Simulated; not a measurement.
Question: CeO2 (fluorite, Fm-3m) is relaxed with LDA in a plane-wave PAW code. What lattice parameters of the conventional cell result?

Answer: a = 5.359 Å.

Question: Is it a metal or does it have a gap at this level?

Answer: A gap of 1.98 eV, indirect.

Measured, for comparison: a (Å) 5.391 [0 K or low temperature; 0 K; as given in arXiv:2411.06536] against 5.359. The calculation is for a static lattice.

Symmetry was held in the LDA relaxation. The run is not spin-polarised. The 4f shell is in the valence. No Hubbard U is applied. Scalar-relativistic: spin–orbit coupling is off unless named, which matters more the heavier the elements.

Potentials: the earlier of the program's two PAW sets. The files were generated under PBE; for other functionals the program regenerates the frozen cores, and for LDA and PBEsol the local potential too.
